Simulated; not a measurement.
# H2S (singlet): trial inputs and their diagnosis at distance S1–H3 = 3.650 Å

3 inputs are run for H2S (singlet) as typed; the log has to tell whether the result can be used and what must change.

Computed with an electronic-structure code, Gaussian basis. Level: the settings change from run to run.

14 further runs of the same task are left out: 9 that didn't finish, 5 set aside as unsound or not needed. Runs told in other sessions of the task aren't counted.

### Step 1. The geometry

The geometry derives from a PBE0/def2-TZVP stationary point (not a proven minimum). One bond is set to the value named and the two fragments are kept rigid.

3 atoms, charge 0, spin multiplicity 1.

Atoms are counted from 1 here; the program's logs count them from 0.

Bond lengths: S1–H2 1.341 Å.

### Step 2. Try 1

Input file in.yaml:

```yaml
crystal:
  periodic: [false, false, false]
  atoms:
    - {symbol: S, position_ang: [0.000000, -0.102264, -0.049242]}
    - {symbol: H, position_ang: [0.000000, 0.826887, -1.016444]}
    - {symbol: H, position_ang: [0.000000, 2.426368, 2.582966]}
basis:
  gaussian: {orbitals: cc-pVDZ}
magnetization: {spin_polarized: false}
correlation: {method: ccsdtqp, electrons: all}
scf: {lower_state_search: off}
```

Launch:

```sh
$ dft run in.yaml --threads 1 --pin off --events-out ev --progress --plain --max-ram 2393MiB
```

What it wrote:

```text
Error: YAML parse error: error: line 10 column 23: unknown variant `ccsdtqp`, expected one of mp2, rpa, ccsd, ccsd_t, bccd, bccd_t, ccsdt, ccsdt_q, ccsdt_q_b, ccsdtq, fci, sc_nevpt2, fic_nevpt4_sd, fic_mrcisd_q, fic_mrcisd_q_relaxed
  --> <input>:10:23
   |
 8 |   gaussian: {orbitals: cc-pVDZ}
 9 | magnetization: {spin_polarized: false}
10 | correlation: {method: ccsdtqp, electrons: all}
   |                       ^ unknown variant `ccsdtqp`, expected one of mp2, rpa, ccsd, ccsd_t, bccd, bccd_t, ccsdt, ccsdt_q, ccsdt_q_b, ccsdtq, fci, sc_nevpt2, fic_nevpt4_sd, fic_mrcisd_q, fic_mrcisd_q_relaxed
11 | scf: {lower_state_search: off}
   |
```

Wall time 0.03 s (1 thread of Arm Neoverse V1, shared host).

Diagnosis: The run was refused. The method's name isn't one that the program knows. To mend it, name one from the list in the message.

### Step 3. Try 2

Input file in.yaml:

```yaml
crystal:
  periodic: [false, false, false]
  atoms:
    - {symbol: S, position_ang: [0.000000, -0.102264, -0.049242]}
    - {symbol: H, position_ang: [0.000000, 0.826887, -1.016444]}
    - {symbol: H, position_ang: [0.000000, 2.426368, 2.582966]}
basis:
  gaussian: {orbitals: STO-3G, point_charges: [{charge: 1.00, position_ang: [4.907, 0.363, 0.223]}]}
correlation: {method: sc_nevpt2, electrons: outside_noble_gas, active_space: {window: {electrons: 2, orbitals: 2}, states: [{multiplicity: 1, weights: [1, 1]}], root: 5}}
```

Same command.

What it wrote:

```text
Error: the active space averages no state 5, counted from zero
```

Run time: 0.03 s. Hardware: 1 thread of Arm Neoverse V1, shared host.

**Diagnosis.** The run was refused. The root asked for lies beyond the states averaged. To mend it, average more states or name a lower root.

### Step 4. Try 3

Input file in.yaml:

```yaml
crystal:
  periodic: [false, false, false]
  atoms:
    - {symbol: S, position_ang: [0.000000, -0.102264, -0.049242]}
    - {symbol: H, position_ang: [0.000000, 0.826887, -1.016444]}
    - {symbol: H, position_ang: [0.000000, 2.426368, 2.582966]}
basis:
  gaussian: {orbitals: 6-31G}
magnetization: {spin_polarized: true, initial_magnetization: 4}
correlation: {method: bccd, electrons: all, diis_vectors: 1}
```

Same command.

What it wrote, shortened:

```text
Functional definition: HF
  name "HF"
  cite "Fock, Z. Phys. 61, 126 (1930) doi:10.1007/BF01340294"
  parent pbe
[...]
205 factors; integrals over basis functions are off by at most 2.9e-4 eV
[...]
a density is far from that of the atoms, so the factors are made again for it
224 factors; integrals over basis functions are off by at most 1.5e-4 eV
[...]
mean field -10839.03709038 eV, -398.3272661083 hartree, gradient 2.9e-6 eV, S^2 6.000665; 3 other end points of the search recorded, 0 dependent functions left out
determinant -10839.03709038 eV, -398.3272661083 hartree, with singles and doubles -10839.92321875 eV, -398.3598307252 hartree
determinant -10836.57059828 eV, -398.2366241956 hartree, with singles and doubles -10837.39649389 eV, -398.2669752993 hartree
determinant -10836.56773102 eV, -398.2365188257 hartree, with singles and doubles -10837.39261419 eV, -398.2668327228 hartree
reference -10839.03709038 eV, -398.3272661083 hartree; 11, 7 occupied and 6, 10 virtual orbitals, 224 factors
second order -0.68678764 eV of doubles, -0.00000000 eV of singles
cycle   1  -0.88532756 eV  change    8.0e-4 eV  update   2.0e-3
[...]
cycle   6  -0.88448455 eV  change   -6.3e-6 eV  update   6.3e-6
Total energy: -10839.92157493 eV, -398.3597703160 hartree
```

Wall time 0.54 s (1 thread of Arm Neoverse V1, shared host).

What is wrong: The run converged, which proves nothing about the input. Far too many unpaired electrons are asked for. Its energy belongs to the state of multiplicity 5, not to the singlet that was meant. Fix: set initial_magnetization to that of the wanted state.

### Step 5. Summary

```csv
try,level,ended,cause,time
1,'ccsdtqp'/cc-pVDZ,refused,the method's name isn't one that the program knows,0.03 s
2,"NEVPT2(2,2)/STO-3G",refused,the root asked for lies beyond the states averaged,0.03 s
3,BCCD on UHF/6-31G,converged,far too many unpaired electrons are asked for,0.54 s
```

2 refused, 1 converged. The input that converges on a wrong geometry or spin is the dangerous one: no error points at it, so geometry and ⟨S²⟩ have to be checked.
